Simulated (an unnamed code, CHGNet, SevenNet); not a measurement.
## Ladder of methods for the elastic constant C33 of 1T (CdI2-type) TiSe2 (undistorted form, which takes a superstructure on cooling)

Reference value: 39 ± 3 GPa (measured, temperature not stated, no zero-point or thermal correction, our sources range from 39.0 to 45.6; as tabulated in Björkman et al. (2012), arXiv:1206.3542).

```tsv
level (code)	value (GPa)	cell (Å³/atom)
CHGNet 0.3.0	6.10	26.32
SevenNet-0	12.2	24.54
SevenNet-l3i5	10.8	23.80
LDA (unnamed code)	(withheld)	19.81
PBEsol (unnamed code)	37.1	20.74
```

What belongs in the gaps?


- LDA (unnamed code), value (GPa): 59.9

Differences against the reference: CHGNet 0.3.0 -84 %, SevenNet-0 -69 %, SevenNet-l3i5 -72 %, LDA +54 %, PBEsol -4.9 %.

Leaving aside CHGNet 0.3.0 (doubt noted below), SevenNet-0 (doubt noted below): The levels aren't ranked against this reference (sources at odds).

The measured value isn't corrected to a static lattice, so vibrations enter the comparison. A static lattice is as a rule stiffer than a warm one, by over a tenth in soft solids.  CHGNet 0.3.0, SevenNet-0 and, less so, SevenNet-l3i5: the layers keep their structure but lie much further apart than in LDA and PBEsol, which goes with a soft C33. Their PBE training data have no dispersion term. LDA: LDA has no dispersion term either, though it tends to give short spacings of layers, chains or molecules. PBEsol: the cell comes from a level without a dispersion term, which matters for the spacing of layers, chains or molecules. Each level is taken at its own relaxed cell. The unnamed code's density-functional and Hartree–Fock values are scalar-relativistic unless marked +SOC, with PAW data made under PBE.

Machine-learned potentials (CHGNet 0.3.0, SevenNet-0, SevenNet-l3i5) are trained on DFT data: a solid inside that data is no test of them.

Differences are worked out from the printed values.
